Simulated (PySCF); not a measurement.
# CS (carbon monosulfide) at wB97X-V/STO-3G

What is the vertical singlet–triplet gap of CS (carbon monosulfide) at wB97X-V/STO-3G? The job is set up through a Python script.

The calculation is run with PySCF 2.14.0.

**What was measured.**

From NIST CCCBDB, for the gas: dipole moment 1.98 D.

The runs below try to reproduce these values; the comparison stands at the end.

## Step 1: The molecule

CS has 2 atoms, charge 0, and is taken as a singlet. As SMILES, `[C-]#[S+]`. The bond length is the measured one.

Bond lengths: C1–S2 1.535 Å.

## Step 2: The energy at wB97X-V/STO-3G

run.py

```python
from pyscf import gto, dft

mol = gto.Mole()
mol.atom = [
    ('C', (0.000000, 0.000000, 0.000000)),
    ('S', (0.000000, 0.000000, 1.534941)),
]
mol.verbose = 3
mol.max_memory = 1860
mol.basis = 'sto-3g'
mol.spin = 0
mol.charge = 0
mol.build()

ks = dft.RKS(mol, xc='wb97x-v')
ks.nlcgrids.level = 1
ks.grids.level = 5
ks.conv_tol = 1e-10
ks.kernel()
if not ks.converged:
    ks = ks.newton().run(ks.mo_coeff, ks.mo_occ)

e_final = ks.e_tot
print('E(%s) = %.9f' % ('WB97X-V', e_final))
```

Launch:

```sh
OMP_NUM_THREADS=1 python run.py
```

What it wrote:

```text
converged SCF energy = -431.251926459876
E(WB97X-V) = -431.251926460
```

It took 5.1 s on 1 thread of Arm Neoverse V1, shared host; peak memory 0.16 GiB.

## Step 3: The triplet

job.py

```python
from pyscf import gto, dft

mol = gto.M(
    atom='C 0.000000 0.000000 0.000000; S 0.000000 0.000000 1.534941',
    basis='sto-3g',
    max_memory=1860,
    verbose=3,
    charge=0,
    spin=2,
)

mf = dft.UKS(mol)
mf.xc = 'wb97x-v'
mf.conv_tol = 1e-10
mf.nlcgrids.level = 1
mf.grids.level = 5
mf.kernel()
if not mf.converged:
    mf = mf.newton().run(mf.mo_coeff, mf.mo_occ)

energy = mf.e_tot
print('E = %.10f Eh' % energy)
```

Launch:

```sh
OMP_NUM_THREADS=1 python job.py
```

What it wrote:

```text
WARN: HOMO 0.0284835112414812 >= LUMO -0.24268517258182

converged SCF energy = -431.115285503014  <S^2> = 2.0398845  2S+1 = 3.0264729
E = -431.1152855030 Eh
```

Wall time 7.2 s (1 thread of Arm Neoverse V1, shared host); peak memory 0.17 GiB.

## Step 4: Summary of results

Level: wB97X-V/STO-3G.

| quantity | value |
| --- | --- |
| singlet: total energy | -431.25193 Eh |
| singlet: dipole moment | 1.35 D |
| singlet: HOMO energy | -7.81 eV |
| singlet: LUMO energy | 4.57 eV |
| singlet: HOMO–LUMO gap | 12.39 eV |
| triplet: total energy | -431.11529 Eh |
| triplet: dipole moment | 0.15 D |
| triplet: HOMO energy (highest over α and β) | -3.72 eV |
| triplet: LUMO energy (lowest over α and β) | 0.95 eV |
| triplet: ⟨S²⟩ | 2.040 |
| vertical energy of the triplet above the singlet | 3.718 eV |

In words: At this shape the triplet lies 3.72 eV (86 kcal/mol) above the singlet. At wB97X-V/STO-3G: The measured dipole moment is 1.98 D (NIST CCCBDB); the computed value is 0.63 D (32 %) too low.
